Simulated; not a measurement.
**CH₅ (doublet): one geometry, many settings at distance H1–H2 along a hydrogen transfer = 0.745 Å**

What do other methods and options give for CH₅ (doublet) at this geometry, and how long do they take?

The runs use an electronic-structure code, Gaussian basis; the settings change from run to run.

8 further runs of the same task are left out: 1 for a mislabelled method, 6 that didn't finish, 1 set aside as unsound or not needed.

## 1. The system

The geometry derives from fragments relaxed apart (PBE0/def2-TZVP) and kept rigid, so it is no stationary point. A hydrogen atom is moved between rigid fragments.

6 atoms, charge 0, spin multiplicity 2.

Atoms are counted from 1 here; the program's logs count them from 0.

Bond lengths: H1–H2 0.745 Å, C3–H4 1.080 Å, C3–H5 1.080 Å, C3–H6 1.080 Å. Angles: H4–C3–H5 120.0°, H4–C3–H6 120.0°, H5–C3–H6 120.0°.

As a file:

```xyz
6

H    -2.0889    0.0000    0.0000
H    -1.3439    0.0000    0.0000
C     0.2301    0.0000    0.0000
H     0.2301   -1.0800    0.0000
H     0.2301    0.5400    0.9353
H     0.2301    0.5400   -0.9353
```

## 2. MRCISD+Q(relaxed)(1,7)/6-31G*

The input, in.yaml:

```yaml
crystal:
  periodic: [false, false, false]
  atoms:
    - {symbol: H, position_ang: [-2.088864, 0.000000, 0.000000]}
    - {symbol: H, position_ang: [-1.343864, 0.000000, 0.000000]}
    - {symbol: C, position_ang: [0.230136, 0.000000, 0.000000]}
    - {symbol: H, position_ang: [0.230136, -1.080023, 0.000000]}
    - {symbol: H, position_ang: [0.230136, 0.540011, 0.935327]}
    - {symbol: H, position_ang: [0.230136, 0.540012, -0.935327]}
basis:
  gaussian: {orbitals: "6-31G*"}
magnetization: {spin_polarized: false, initial_magnetization: 1}
correlation: {method: fic_mrcisd_q_relaxed, electrons: valence, active_space: {window: {electrons: 1, orbitals: 7}}}
accuracy: high
```

Command:

```console
$ dft run in.yaml --threads 1 --pin off --events-out ev --progress --plain --max-ram 2393MiB
```

Output, cut to the lines that bear on the results:

```text
Functional definition: HF
  name "HF"
  cite "Fock, Z. Phys. 61, 126 (1930) doi:10.1007/BF01340294"
  parent pbe
[...]
553 factors; integrals over basis functions are off by at most 3.4e-9 eV
[...]
mean field -1106.13518054 eV, -40.6497181194 hartree, gradient 9.1e-9 eV, S^2 0.750000; 0 other end points of the search recorded, 0 dependent functions left out
reference -1106.13518054 eV, -40.6497181194 hartree; 6, 5 occupied and 19, 20 virtual orbitals, 553 factors
state -1106.13518054 eV, -40.6497181194 hartree
contracted CI cycle   1: correlation 0.00000000 eV, 0.0000000000 hartree, residual 1.83e1 eV
contracted CI cycle   2: correlation -4.11120705 eV, -0.1510840726 hartree, residual 2.93e0 eV
contracted CI cycle   3: correlation -4.25589098 eV, -0.1564011087 hartree, residual 7.77e-1 eV
contracted CI cycle   4: correlation -4.26665637 eV, -0.1567967295 hartree, residual 2.03e-1 eV
contracted CI cycle   5: correlation -4.26747585 eV, -0.1568268448 hartree, residual 5.52e-2 eV
contracted CI cycle   6: correlation -4.26753626 eV, -0.1568290651 hartree, residual 1.76e-2 eV
contracted CI cycle   7: correlation -4.26754336 eV, -0.1568293259 hartree, residual 6.49e-3 eV
contracted CI cycle   8: correlation -4.26754417 eV, -0.1568293554 hartree, residual 1.70e-3 eV
contracted CI cycle   9: correlation -4.26754422 eV, -0.1568293573 hartree, residual 4.40e-4 eV
contracted CI cycle  10: correlation -4.26754422 eV, -0.1568293575 hartree, residual 1.07e-4 eV
contracted CI cycle  11: correlation -4.26754422 eV, -0.1568293575 hartree, residual 2.97e-5 eV
contracted CI cycle  12: correlation -4.26754422 eV, -0.1568293575 hartree, residual 7.86e-6 eV
contracted CI cycle  13: correlation -4.26754422 eV, -0.1568293575 hartree, residual 2.19e-6 eV
contracted CI cycle  14: correlation -4.26754422 eV, -0.1568293575 hartree, residual 6.90e-7 eV
state -1106.13518054 eV, -40.6497181194 hartree; corrected -1110.68966063 eV, -40.8170921758 hartree
WARN: 6 active orbitals are nearly empty or full. The corrections depend on them more than the energy does, and are more stable in an active space without them
Total energy: -1110.68966063 eV, -40.8170921758 hartree
```

It took 1.4 s on 1 thread of Intel Xeon Platinum 8488C, shared host.

From the report: 5 determinants; active occupations 1.00, 0.00, 0.00, 0.00, 0.00, 0.00, 0.00. The report marks this result as in doubt.

## 3. NEVPT4(SD)(7,4)/6-31G*

Edit in.yaml of step 2 so:

```diff
@@ -12,3 +12,2 @@
 magnetization: {spin_polarized: false, initial_magnetization: 1}
-correlation: {method: fic_mrcisd_q_relaxed, electrons: valence, active_space: {window: {electrons: 1, orbitals: 7}}}
-accuracy: high
+correlation: {method: fic_nevpt4_sd, electrons: outside_noble_gas, active_space: {window: {electrons: 7, orbitals: 4}}}
```

Same command.

Output:

```text
Functional definition: HF
  name "HF"
  cite "Fock, Z. Phys. 61, 126 (1930) doi:10.1007/BF01340294"
  parent pbe
  exchange = exact_x
  correlation = 0
302 factors; integrals over basis functions are off by at most 1.0e-3 eV
mean field evaluation 1: about -1105.3606 eV, gradient 1.4e1 eV
mean field evaluation 2: about -1105.3594 eV, gradient 1.4e1 eV
mean field evaluation 4: about -1106.1182 eV, gradient 1.8e0 eV
mean field evaluation 8: about -1106.1352 eV, gradient 1.8e-3 eV
mean field -1106.13519055 eV, -40.6497184872 hartree, gradient 2.7e-6 eV, S^2 0.750000; 0 other end points of the search recorded, 0 dependent functions left out
reference -1106.13519055 eV, -40.6497184872 hartree; 6, 5 occupied and 19, 20 virtual orbitals, 302 factors
state -1106.13519055 eV, -40.6497184872 hartree
state -1106.13519055 eV, -40.6497184872 hartree; corrected -1110.53695830 eV, -40.8114804687 hartree
WARN: 3 active orbitals are nearly empty or full. The corrections depend on them more than the energy does, and are more stable in an active space without them
Total energy: -1110.53695830 eV, -40.8114804687 hartree
```

Run time: 0.36 s. Hardware: 1 thread of Intel Xeon Platinum 8488C, shared host.

From the report: 3 determinants; active occupations 2.00, 2.00, 2.00, 1.00. The report marks this result as in doubt.

## 4. HF/cc-pVDZ

Edit in.yaml of step 3 so:

```diff
@@ -10,4 +10,5 @@
 basis:
-  gaussian: {orbitals: "6-31G*"}
+  gaussian: {orbitals: cc-pVDZ, point_charges: [{charge: 0.50, position_ang: [3.144, 0.725, 0.572]}]}
 magnetization: {spin_polarized: false, initial_magnetization: 1}
-correlation: {method: fic_nevpt4_sd, electrons: outside_noble_gas, active_space: {window: {electrons: 7, orbitals: 4}}}
+hamiltonian: {xc: hf}
+output: {forces: true, orbitals: {seedname: orbitals}}
```

Launched as before.

Output, cut to the lines that bear on the results:

```text
Functional definition: HF
  name "HF"
  cite "Fock, Z. Phys. 61, 126 (1930) doi:10.1007/BF01340294"
  parent pbe
[...]
343 factors; integrals over basis functions are off by at most 1.2e-3 eV
[...]
mean field -1106.39100173 eV, -40.6591193749 hartree, gradient 1.0e-5 eV, S^2 0.750000; 0 other end points of the search recorded, 0 dependent functions left out
[...]
reference -1106.39100173 eV, -40.6591193749 hartree; 6, 5 occupied and 33, 34 virtual orbitals, 343 factors
Total energy: -1106.39100173 eV, -40.6591193749 hartree
Atom 0 at    -2.088864     0.000000     0.000000 Å, force    -1.228908     0.004085     0.003442 eV/Å
Atom 1 at    -1.343864     0.000000     0.000000 Å, force    -1.052179    -0.006001    -0.004802 eV/Å
Atom 2 at     0.230136     0.000000     0.000000 Å, force     2.002973     0.022974    -0.000028 eV/Å
Atom 3 at     0.230136    -1.080023     0.000000 Å, force     0.153044     0.052456     0.003824 eV/Å
Atom 4 at     0.230136     0.540011     0.935327 Å, force     0.091265    -0.010805     0.002121 eV/Å
Atom 5 at     0.230136     0.540012    -0.935327 Å, force     0.132180    -0.022925     0.027744 eV/Å
Dipole moment:    -0.044524    -0.018889    -0.015939 e Å
```

It took 0.18 s on 1 thread of Intel Xeon Platinum 8488C, shared host.

## 5. MRCISD+Q(11,8)/6-31G

Edit in.yaml of step 4 so:

```diff
@@ -10,5 +10,4 @@
 basis:
-  gaussian: {orbitals: cc-pVDZ, point_charges: [{charge: 0.50, position_ang: [3.144, 0.725, 0.572]}]}
+  gaussian: {orbitals: 6-31G}
 magnetization: {spin_polarized: false, initial_magnetization: 1}
-hamiltonian: {xc: hf}
-output: {forces: true, orbitals: {seedname: orbitals}}
+correlation: {method: fic_mrcisd_q, electrons: all, active_space: {window: {electrons: 11, orbitals: 8}}}
```

The command is unchanged.

Output, cut to the lines that bear on the results:

```text
Functional definition: HF
  name "HF"
  cite "Fock, Z. Phys. 61, 126 (1930) doi:10.1007/BF01340294"
  parent pbe
[...]
287 factors; integrals over basis functions are off by at most 1.0e-3 eV
[...]
mean field -1105.82389281 eV, -40.6382785065 hartree, gradient 6.6e-6 eV, S^2 0.750000; 0 other end points of the search recorded, 0 dependent functions left out
reference -1105.82389281 eV, -40.6382785065 hartree; 6, 5 occupied and 13, 14 virtual orbitals, 287 factors
state -1106.88763179 eV, -40.6773701931 hartree
contracted CI cycle   1: correlation 0.00000000 eV, 0.0000000000 hartree, residual 1.27e1 eV
contracted CI cycle   2: correlation -2.18170694 eV, -0.0801762513 hartree, residual 3.02e0 eV
contracted CI cycle   3: correlation -2.31712382 eV, -0.0851527299 hartree, residual 8.17e-1 eV
contracted CI cycle   4: correlation -2.32842156 eV, -0.0855679140 hartree, residual 2.36e-1 eV
[...]
state -1106.87164847 eV, -40.6767828167 hartree
contracted CI cycle   1: correlation 0.00000000 eV, 0.0000000000 hartree, residual 1.25e1 eV
contracted CI cycle   2: correlation -2.17293552 eV, -0.0798539075 hartree, residual 3.14e0 eV
contracted CI cycle   3: correlation -2.32371337 eV, -0.0853948913 hartree, residual 8.30e-1 eV
contracted CI cycle   4: correlation -2.33454861 eV, -0.0857930791 hartree, residual 2.44e-1 eV
contracted CI cycle   5: correlation -2.33539576 eV, -0.0858242111 hartree, residual 5.43e-2 eV
contracted CI cycle   6: correlation -2.33543977 eV, -0.0858258284 hartree, residual 1.22e-2 eV
contracted CI cycle   7: correlation -2.33544184 eV, -0.0858259044 hartree, residual 2.92e-3 eV
contracted CI cycle   8: correlation -2.33544196 eV, -0.0858259090 hartree, residual 6.89e-4 eV
state -1106.87164847 eV, -40.6767828167 hartree; corrected -1109.30893907 eV, -40.7663515944 hartree
state -1106.88763179 eV, -40.6773701931 hartree; corrected -1109.31149878 eV, -40.7664456620 hartree
Total energy: -1109.31149878 eV, -40.7664456620 hartree
```

Run time: 5 s. Hardware: 1 thread of Intel Xeon Platinum 8488C, shared host; peak memory 0.29 GiB.

From the report: 882 determinants; active occupations 2.00, 2.00, 2.00, 1.98, 1.98, 1.00, 0.02, 0.02.

## 6. NEVPT4(SD)(3,5)/6-31G

Edit in.yaml of step 5 so:

```diff
@@ -12,2 +12,2 @@
 magnetization: {spin_polarized: false, initial_magnetization: 1}
-correlation: {method: fic_mrcisd_q, electrons: all, active_space: {window: {electrons: 11, orbitals: 8}}}
+correlation: {method: fic_nevpt4_sd, electrons: outside_noble_gas, active_space: {window: {electrons: 3, orbitals: 5}}}
```

The command is unchanged.

Output:

```text
Functional definition: HF
  name "HF"
  cite "Fock, Z. Phys. 61, 126 (1930) doi:10.1007/BF01340294"
  parent pbe
  exchange = exact_x
  correlation = 0
287 factors; integrals over basis functions are off by at most 1.0e-3 eV
mean field evaluation 1: about -1105.1010 eV, gradient 1.3e1 eV
mean field evaluation 2: about -1105.0972 eV, gradient 1.3e1 eV
mean field evaluation 4: about -1105.8079 eV, gradient 1.6e0 eV
mean field evaluation 8: about -1105.8239 eV, gradient 6.7e-3 eV
mean field -1105.82389281 eV, -40.6382785065 hartree, gradient 6.6e-6 eV, S^2 0.750000; 0 other end points of the search recorded, 0 dependent functions left out
reference -1105.82389281 eV, -40.6382785065 hartree; 6, 5 occupied and 13, 14 virtual orbitals, 287 factors
state -1106.54379228 eV, -40.6647343240 hartree
state -1106.54379228 eV, -40.6647343240 hartree; corrected -1109.22502854 eV, -40.7632679392 hartree
Total energy: -1109.22502854 eV, -40.7632679392 hartree
```

Run time: 0.45 s. Hardware: 1 thread of Intel Xeon Platinum 8488C, shared host.

From the report: 50 determinants; active occupations 1.97, 1.00, 0.02, 0.01, 0.00.

## 7. CCSD(T) on ROHF/STO-3G

Edit in.yaml of step 6 so:

```diff
@@ -10,4 +10,6 @@
 basis:
-  gaussian: {orbitals: 6-31G}
+  gaussian: {orbitals: STO-3G}
 magnetization: {spin_polarized: false, initial_magnetization: 1}
-correlation: {method: fic_nevpt4_sd, electrons: outside_noble_gas, active_space: {window: {electrons: 3, orbitals: 5}}}
+correlation: {method: ccsd_t, electrons: outside_noble_gas}
+accuracy: high
+output: {forces: true}
```

Launched as before.

Output, cut to the lines that bear on the results:

```text
Functional definition: HF
  name "HF"
  cite "Fock, Z. Phys. 61, 126 (1930) doi:10.1007/BF01340294"
  parent pbe
[...]
143 factors; integrals over basis functions are off by at most 2.1e-8 eV
[...]
mean field -1092.77960049 eV, -40.1589096054 hartree, gradient 1.7e-8 eV, S^2 0.750000; 0 other end points of the search recorded, 0 dependent functions left out
1 core orbitals not correlated: weight in the atoms' cores, before any rotation towards them, 1.000 or more for the frozen orbitals, at most 0.000 for the correlated occupied ones
reference -1092.77960049 eV, -40.1589096054 hartree; 5, 4 occupied and 4, 5 virtual orbitals, 143 factors
second order -1.50812457 eV of doubles, -0.06692747 eV of singles
cycle   1  -2.05263313 eV  change   -4.7e-1 eV  update   5.1e-2
[...]
cycle  17  -2.33534592 eV  change  -9.0e-10 eV  update  4.8e-10
perturbative correction -0.00573201 eV, -0.0002106476 hartree
[...]
Total energy: -1095.12067842 eV, -40.2449426325 hartree
Atom 0 at    -2.088864     0.000000     0.000000 Å, force    -0.861581     0.000000     0.000000 eV/Å
Atom 1 at    -1.343864     0.000000     0.000000 Å, force    -1.399276    -0.000000     0.000000 eV/Å
Atom 2 at     0.230136     0.000000     0.000000 Å, force     1.153642    -0.000012    -0.000000 eV/Å
Atom 3 at     0.230136    -1.080023     0.000000 Å, force     0.369071    -0.882156    -0.000000 eV/Å
Atom 4 at     0.230136     0.540011     0.935327 Å, force     0.369071     0.441084     0.763983 eV/Å
Atom 5 at     0.230136     0.540012    -0.935327 Å, force     0.369071     0.441084    -0.763983 eV/Å
Dipole moment:     0.065878    -0.000000     0.000000 e Å
```

Run time: 0.21 s. Hardware: 1 thread of Intel Xeon Platinum 8488C, shared host.

From the report: correlation -2.3411 eV; T1 0.018; largest double amplitude 0.07.

## 8. All runs side by side

Where basis and cores are those of an earlier FCI/6-31G run (-1109.2925 eV), and the state is the same kind, the miss against it is given. † marks a result that the program doubts.

| level | correlated | functions | energy (eV) | from FCI (meV) | time |
| --- | --- | --- | --- | --- | --- |
| MRCISD+Q(relaxed)(1,7)/6-31G* † | valence | 25 | -1110.6897 |  | 1.4 s |
| NEVPT4(SD)(7,4)/6-31G* † | outside noble gas | 25 | -1110.5370 |  | 0.36 s |
| HF/cc-pVDZ (beside a point charge) |  | 39 | -1106.3910 |  | 0.18 s |
| MRCISD+Q(11,8)/6-31G | all | 19 | -1109.3115 |  | 5 s |
| NEVPT4(SD)(3,5)/6-31G | outside noble gas | 19 | -1109.2250 | 67.4 | 0.45 s |
| CCSD(T) on ROHF/STO-3G | outside noble gas | 10 | -1095.1207 |  | 0.21 s |

## 9. Results

| quantity | value |
| --- | --- |
| runs | 6 |
| quickest | HF/cc-pVDZ (beside a point charge), 0.18 s |
| slowest | MRCISD+Q(11,8)/6-31G, 5 s |

Total energies in different bases, with other cores or another treatment of relativity can't be set against each other. MRCISD+Q(11,8)/6-31G took 28 times as long as HF/cc-pVDZ (beside a point charge); the jobs differ in more than the method.
